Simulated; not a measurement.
# BH4 (doublet): from Hartree-Fock to the top rungs at distance B1–H5 = 1.081 Å, cc-pVDZ, part 2 of 2

Gaussian basis; cc-pVDZ, core rule «outside noble gas», up to 1 orbitals frozen. Earlier steps stand in the parts before.

## 13. CASSCF and NEVPT2, 3 electrons in 3 orbitals

in.yaml

```yaml
crystal:
  periodic: [false, false, false]
  atoms:
    - {symbol: B, position_ang: [0.003276, -0.006308, -0.006248]}
    - {symbol: H, position_ang: [0.417961, 0.806187, 0.804405]}
    - {symbol: H, position_ang: [-0.421051, -0.814002, 0.804213]}
    - {symbol: H, position_ang: [-0.409536, 0.802338, -0.821691]}
    - {symbol: H, position_ang: [0.377488, -0.726865, -0.719916]}
basis:
  gaussian: {orbitals: cc-pVDZ}
magnetization: {spin_polarized: false, initial_magnetization: 1}
correlation: {method: sc_nevpt2, electrons: outside_noble_gas, active_space: {window: {electrons: 3, orbitals: 3}}}
```

Started as:

```bash
> dft run in.yaml --threads 1 --pin off --events-out ev --progress --plain --max-ram 3840MiB --backend cpu
```

Standard output:

```text
Functional definition: HF
  name "HF"
  cite "Fock, Z. Phys. 61, 126 (1930) doi:10.1007/BF01340294"
  parent pbe
  exchange = exact_x
  correlation = 0
301 factors; integrals over basis functions are off by at most 8.7e-4 eV
mean field evaluation 1: about -730.3261 eV, gradient 1.0e1 eV
mean field evaluation 2: about -730.3263 eV, gradient 1.0e1 eV
mean field evaluation 4: about -730.7398 eV, gradient 3.8e-1 eV
mean field evaluation 8: about -730.7408 eV, gradient 2.2e-6 eV
mean field -730.74077529 eV, -26.8542281782 hartree, gradient 2.3e-6 eV, S^2 0.750000; 0 other end points of the search recorded, 0 dependent functions left out
reference -730.74077529 eV, -26.8542281782 hartree; 5, 4 occupied and 29, 30 virtual orbitals, 301 factors
state -731.12441936 eV, -26.8683268374 hartree
state -731.12441936 eV, -26.8683268374 hartree; corrected -734.05375598 eV, -26.9759779729 hartree
Total energy: -734.05375598 eV, -26.9759779729 hartree
```

It took 0.43 s on 1 thread of AMD EPYC 7R13, shared host.

From the report: 9 determinants; active occupations 1.98, 1.00, 0.02.

## 14. CASSCF and MRCISD+Q, 7 electrons in 8 orbitals

Changes to in.yaml since step 13:

```diff
@@ -11,2 +11,2 @@
 magnetization: {spin_polarized: false, initial_magnetization: 1}
-correlation: {method: sc_nevpt2, electrons: outside_noble_gas, active_space: {window: {electrons: 3, orbitals: 3}}}
+correlation: {method: fic_mrcisd_q, electrons: outside_noble_gas, active_space: {window: {electrons: 7, orbitals: 8}, shells: [{species: B, l: s, shell: 2}, {species: B, l: p, shell: 2}, {species: H, l: s, shell: 1}]}}
```

Same command.

Standard output, shortened:

```text
Functional definition: HF
  name "HF"
  cite "Fock, Z. Phys. 61, 126 (1930) doi:10.1007/BF01340294"
  parent pbe
[...]
634 factors; integrals over basis functions are off by at most 1.9e-7 eV
[...]
mean field -730.74078639 eV, -26.8542285860 hartree, gradient 2.3e-6 eV, S^2 0.750000; 0 other end points of the search recorded, 0 dependent functions left out
reference -730.74078639 eV, -26.8542285860 hartree; 5, 4 occupied and 29, 30 virtual orbitals, 634 factors
state -732.41873475 eV, -26.9158920507 hartree
contracted CI cycle   1: correlation 0.00000000 eV, 0.0000000000 hartree, residual 1.26e1 eV
contracted CI cycle   2: correlation -2.25455284 eV, -0.0828532887 hartree, residual 2.69e0 eV
contracted CI cycle   3: correlation -2.35136457 eV, -0.0864110542 hartree, residual 5.34e-1 eV
contracted CI cycle   4: correlation -2.35569840 eV, -0.0865703194 hartree, residual 1.33e-1 eV
contracted CI cycle   5: correlation -2.35594614 eV, -0.0865794236 hartree, residual 3.02e-2 eV
contracted CI cycle   6: correlation -2.35595827 eV, -0.0865798695 hartree, residual 6.40e-3 eV
contracted CI cycle   7: correlation -2.35595878 eV, -0.0865798884 hartree, residual 1.24e-3 eV
state -732.41873475 eV, -26.9158920507 hartree; corrected -734.87222790 eV, -27.0060562610 hartree
Total energy: -734.87222790 eV, -27.0060562610 hartree
Checks for a lower state left out: starts, orbital_swaps
```

Wall time 2.3 s (1 thread of AMD EPYC 7R13, shared host); peak memory 0.26 GiB.

From the report: 1,980 determinants; active occupations 1.98, 1.97, 1.96, 1.01, 0.03, 0.02, 0.02, 0.01.

## 15. CASSCF and MRCISD+Q(relaxed), 7 electrons in 8 orbitals

Changes to in.yaml since step 14:

```diff
@@ -11,2 +11,2 @@
 magnetization: {spin_polarized: false, initial_magnetization: 1}
-correlation: {method: fic_mrcisd_q, electrons: outside_noble_gas, active_space: {window: {electrons: 7, orbitals: 8}, shells: [{species: B, l: s, shell: 2}, {species: B, l: p, shell: 2}, {species: H, l: s, shell: 1}]}}
+correlation: {method: fic_mrcisd_q_relaxed, electrons: outside_noble_gas, active_space: {window: {electrons: 7, orbitals: 8}, shells: [{species: B, l: s, shell: 2}, {species: B, l: p, shell: 2}, {species: H, l: s, shell: 1}]}}
```

Launched as before.

Standard output, shortened:

```text
Functional definition: HF
  name "HF"
  cite "Fock, Z. Phys. 61, 126 (1930) doi:10.1007/BF01340294"
  parent pbe
[...]
634 factors; integrals over basis functions are off by at most 1.9e-7 eV
[...]
mean field -730.74078639 eV, -26.8542285860 hartree, gradient 2.3e-6 eV, S^2 0.750000; 0 other end points of the search recorded, 0 dependent functions left out
reference -730.74078639 eV, -26.8542285860 hartree; 5, 4 occupied and 29, 30 virtual orbitals, 634 factors
state -732.41873475 eV, -26.9158920507 hartree
contracted CI cycle   1: correlation 0.00000000 eV, 0.0000000000 hartree, residual 1.26e1 eV
contracted CI cycle   2: correlation -2.25455284 eV, -0.0828532887 hartree, residual 2.90e0 eV
contracted CI cycle   3: correlation -2.36732357 eV, -0.0869975364 hartree, residual 8.91e-1 eV
contracted CI cycle   4: correlation -2.37876587 eV, -0.0874180335 hartree, residual 2.88e-1 eV
contracted CI cycle   5: correlation -2.37998666 eV, -0.0874628965 hartree, residual 1.01e-1 eV
contracted CI cycle   6: correlation -2.38013192 eV, -0.0874682346 hartree, residual 3.54e-2 eV
contracted CI cycle   7: correlation -2.38015051 eV, -0.0874689178 hartree, residual 1.29e-2 eV
contracted CI cycle   8: correlation -2.38015301 eV, -0.0874690097 hartree, residual 4.73e-3 eV
contracted CI cycle   9: correlation -2.38015339 eV, -0.0874690238 hartree, residual 2.04e-3 eV
contracted CI cycle  10: correlation -2.38015346 eV, -0.0874690264 hartree, residual 8.73e-4 eV
state -732.41873475 eV, -26.9158920507 hartree; corrected -734.89978471 eV, -27.0070689552 hartree
Total energy: -734.89978471 eV, -27.0070689552 hartree
Checks for a lower state left out: starts, orbital_swaps
```

Wall time 2.7 s (1 thread of AMD EPYC 7R13, shared host); peak memory 0.26 GiB.

From the report: 1,980 determinants; active occupations 1.98, 1.97, 1.96, 1.01, 0.03, 0.02, 0.02, 0.01.

## 16. CASSCF and NEVPT2, 7 electrons in 8 orbitals

Changes to in.yaml since step 15:

```diff
@@ -11,2 +11,2 @@
 magnetization: {spin_polarized: false, initial_magnetization: 1}
-correlation: {method: fic_mrcisd_q_relaxed, electrons: outside_noble_gas, active_space: {window: {electrons: 7, orbitals: 8}, shells: [{species: B, l: s, shell: 2}, {species: B, l: p, shell: 2}, {species: H, l: s, shell: 1}]}}
+correlation: {method: sc_nevpt2, electrons: outside_noble_gas, active_space: {window: {electrons: 7, orbitals: 8}, shells: [{species: B, l: s, shell: 2}, {species: B, l: p, shell: 2}, {species: H, l: s, shell: 1}]}}
```

The command is unchanged.

Standard output:

```text
Functional definition: HF
  name "HF"
  cite "Fock, Z. Phys. 61, 126 (1930) doi:10.1007/BF01340294"
  parent pbe
  exchange = exact_x
  correlation = 0
634 factors; integrals over basis functions are off by at most 1.9e-7 eV
mean field evaluation 1: about -730.3261 eV, gradient 1.0e1 eV
mean field evaluation 2: about -730.3263 eV, gradient 1.0e1 eV
mean field evaluation 4: about -730.7398 eV, gradient 3.8e-1 eV
mean field evaluation 8: about -730.7408 eV, gradient 2.2e-6 eV
mean field -730.74078639 eV, -26.8542285860 hartree, gradient 2.3e-6 eV, S^2 0.750000; 0 other end points of the search recorded, 0 dependent functions left out
reference -730.74078639 eV, -26.8542285860 hartree; 5, 4 occupied and 29, 30 virtual orbitals, 634 factors
state -732.41873475 eV, -26.9158920507 hartree
state -732.41873475 eV, -26.9158920507 hartree; corrected -734.24877865 eV, -26.9831449236 hartree
Total energy: -734.24877865 eV, -26.9831449236 hartree
Checks for a lower state left out: starts, orbital_swaps
```

Wall time 1.5 s (1 thread of AMD EPYC 7R13, shared host).

From the report: 1,980 determinants; active occupations 1.98, 1.97, 1.96, 1.01, 0.03, 0.02, 0.02, 0.01.

## 17. Full CI

Changes to in.yaml since step 16:

```diff
@@ -11,2 +11,2 @@
 magnetization: {spin_polarized: false, initial_magnetization: 1}
-correlation: {method: sc_nevpt2, electrons: outside_noble_gas, active_space: {window: {electrons: 7, orbitals: 8}, shells: [{species: B, l: s, shell: 2}, {species: B, l: p, shell: 2}, {species: H, l: s, shell: 1}]}}
+correlation: {method: fci, electrons: outside_noble_gas}
```

Started as:

```bash
> dft run in.yaml --threads 2 --pin off --events-out ev --progress --plain --max-ram 34560MiB --backend cuda --devices 0, --max-vram 37GiB
```

Standard output:

```text
Functional definition: HF
  name "HF"
  cite "Fock, Z. Phys. 61, 126 (1930) doi:10.1007/BF01340294"
  parent pbe
  exchange = exact_x
  correlation = 0
634 factors; integrals over basis functions are off by at most 1.9e-7 eV
mean field evaluation 1: about -730.3261 eV, gradient 1.0e1 eV
mean field evaluation 2: about -730.3263 eV, gradient 1.0e1 eV
mean field evaluation 4: about -730.7399 eV, gradient 3.8e-1 eV
mean field evaluation 8: about -730.7408 eV, gradient 2.2e-6 eV
mean field -730.74078639 eV, -26.8542285860 hartree, gradient 2.3e-6 eV, S^2 0.750000; 0 other end points of the search recorded, 0 dependent functions left out
mean field evaluation 16: about -730.8845 eV, gradient 1.1e-1 eV
1 core orbitals not correlated: weight in the atoms' cores, before any rotation towards them, 1.000 or more for the frozen orbitals, at most 0.000 for the correlated occupied ones
reference -730.74078639 eV, -26.8542285860 hartree; 4, 3 occupied and 29, 30 virtual orbitals, 634 factors
state -734.88024249 eV, -27.0063507919 hartree
Total energy: -734.88024249 eV, -27.0063507919 hartree
```

Run time: 9.5 s. Hardware: 1 × H100 (card shared with other runs) with 2 threads of AMD EPYC 7R13, shared host; peak host memory 0.88 GiB.

From the report: 111,624,920 determinants, symmetry A'.

## 18. How many determinants matter

Natural occupations of the FCI state about the gap (report; correlated orbitals 1 to 10): 1.966, 1.947, 1.942, 0.999, 0.031, 0.019, 0.019, 0.014, 0.010, 0.010. The count of effectively unpaired electrons, Σ n²(2 − n)², is 1.04; a single determinant of this spin has 1.

## 19. The ladder

The yardstick is full CI for this spin, exact in this basis with these frozen cores. Rows without a time come out of other runs: HF, MP2 and CCSD of CCSD(T), CCSDT of CCSDT(Q), CASSCF and MRCISD of the multireference runs. The times of RCCSD(T), UCCSD(T) include forces.

Differences are taken before rounding.

| method | energy from the lowest RHF (kcal/mol) | from FCI (kcal/mol) | time |
| --- | --- | --- | --- |
| RHF | 0.00 | +95.46 |  |
| UHF | -3.32 | +92.14 |  |
| RMP2 | -76.33 | +19.13 |  |
| UMP2 | -75.60 | +19.86 |  |
| CISD | -89.53 | +5.92 | 0.49 s |
| RCCSD | -93.03 | +2.43 |  |
| UCCSD | -93.07 | +2.39 |  |
| RCCSD(T) | -94.98 | +0.48 | 1.2 s |
| UCCSD(T) | -94.96 | +0.50 | 1.4 s |
| BCCD(T) | -94.96 | +0.49 | 1.1 s |
| RCCSDT | -95.38 | +0.08 |  |
| UCCSDT | -95.38 | +0.08 |  |
| CISDTQ | -95.34 | +0.12 | 2.6 s (GPU) |
| RCCSDT(Q) | -95.45 | +0.01 | 7.5 s |
| UCCSDT(Q) | -95.45 | +0.01 | 6.5 s |
| RCCSDTQ | -95.46 | 0.00 | 7.5 s (GPU) |
| UCCSDTQ | -95.46 | 0.00 | 8 s (GPU) |
| CASSCF pair | -8.85 | +86.61 |  |
| NEVPT2 pair | -76.40 | +19.06 | 0.43 s |
| MRCISD pair | -90.35 | +5.11 |  |
| MRCISD+Q pair | -95.76 | -0.30 | 0.55 s |
| CASSCF valence | -38.69 | +56.76 |  |
| NEVPT2 valence | -80.90 | +14.56 | 1.5 s |
| MRCISD valence | -93.02 | +2.43 |  |
| MRCISD+Q valence | -95.27 | +0.18 | 2.3 s |
| MRCISD+Q(relaxed) valence | -95.91 | -0.45 | 2.7 s |
| FCI | -95.46 | 0 | 9.5 s (GPU) |

Some runs used a GPU and others CPU threads alone; cost is compared among the CPU runs only.

Among the levels timed on like hardware, those that no quicker one beats, quickest first: NEVPT2 pair (0.43 s, +19.06 kcal/mol); CISD (0.49 s, +5.92 kcal/mol); MRCISD+Q pair (0.55 s, -0.30 kcal/mol); MRCISD+Q valence (2.3 s, +0.18 kcal/mol); UCCSDT(Q) (6.5 s, +0.01 kcal/mol).

## 20. Summary of results

What follows sums up all 2 parts.

```
                         quantity                                                                                                                                                    value
         FCI below the RHF energy                                                                                                                                               -4.1395 eV
                    RMP2 from FCI                                                                                                                                          +19.13 kcal/mol
                    UMP2 from FCI                                                                                                                                          +19.86 kcal/mol
                   RCCSD from FCI                                                                                                                                           +2.43 kcal/mol
                RCCSD(T) from FCI                                                                                                                                           +0.48 kcal/mol
                UCCSD(T) from FCI                                                                                                                                           +0.50 kcal/mol
               RCCSDT(Q) from FCI                                                                                                                                           +0.01 kcal/mol
               UCCSDT(Q) from FCI                                                                                                                                           +0.01 kcal/mol
             NEVPT2 pair from FCI                                                                                                                                          +19.06 kcal/mol
           MRCISD+Q pair from FCI                                                                                                                                           -0.30 kcal/mol
          NEVPT2 valence from FCI                                                                                                                                          +14.56 kcal/mol
levels within 1 kcal/mol (43 meV)  RCCSD(T), UCCSD(T), BCCD(T), RCCSDT, UCCSDT, CISDTQ, RCCSDT(Q), UCCSDT(Q), RCCSDTQ, UCCSDTQ, MRCISD+Q pair, MRCISD+Q valence, MRCISD+Q(relaxed) valence
                    T1 diagnostic                                                                                                                                                    0.017
   effectively unpaired electrons                                                                                                                                                     1.04
```

RCCSD(T) lands +0.48 kcal/mol from the yardstick (0.5 % of the correlation energy). MRCISD+Q pair, MRCISD+Q(relaxed) valence fall below full CI: the +Q correction isn't variational, and the cores differ from full CI's. One determinant dominates. Of the multireference levels listed MRCISD+Q valence comes nearest in total energy (+0.18 kcal/mol), which doesn't show that its space is the better one. These misses are within one basis, not against nature; the frozen cores of restricted and unrestricted runs differ, which can shift their rows.

For cost: UCCSDT(Q) gets within 0.01 kcal/mol in 6.5 s; the quickest level in the cost chart, NEVPT2 pair, takes 0.43 s and misses by 19.06 kcal/mol.
